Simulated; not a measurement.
According to r²SCAN (plane waves, PAW), Cu3Au in the Cu3Au type structure (Pm-3m) relaxes to a = 3.734 Å. Cu has 12 nearest neighbours from 2.64 Å (cuboctahedral); Au has 12 nearest neighbours from 2.64 Å (cuboctahedral). Against the elements it lies at -0.042 eV/atom, with no fitted shifts.

Electronic character: metallic (no gap). Gap from r²SCAN with spin–orbit coupling: none (metallic).

The bulk modulus is 161 GPa. The relaxed-ion elastic constants in GPa are C11 = 201, C12 = 141, C44 = 73.4. The elastic constants imply a Debye temperature near 290 K. The highest mode at Γ lies at 216 cm⁻¹. Bader charges are Cu +0.20, Au -0.59 e.

Measured, for comparison: a (Å) 3.750 [temperature not stated; as given in Niraj K. Nepal, Santosh Adhikari, Jefferson E. Bates et al., Physical review. B. (2019), arXiv:1905.09348] against 3.734; ΔH_f (eV/atom) -0.07 [room temperature; 320 K; as given in Niraj K. Nepal, Santosh Adhikari, Jefferson E. Bates et al., Physical review. B. (2019), arXiv:1905.09348] against -0.04. The calculation is for a static lattice.

The r²SCAN relaxation kept the symmetry of its start; of distortions, only those at the zone centre were tested. No spin polarisation was allowed. As this level gives no gap, shear constants depend on the k-mesh and smearing (Fermi–Dirac, 0.1 eV here). As this level gives no gap, phonon frequencies hold no LO–TO term and depend on the k-mesh and smearing (Fermi–Dirac, 0.1 eV here). The references are the lowest solids computed at this level, not always the standard phases. Spin–orbit coupling is left out wherever it is not named.

Potentials: the later of the program's two PAW sets.
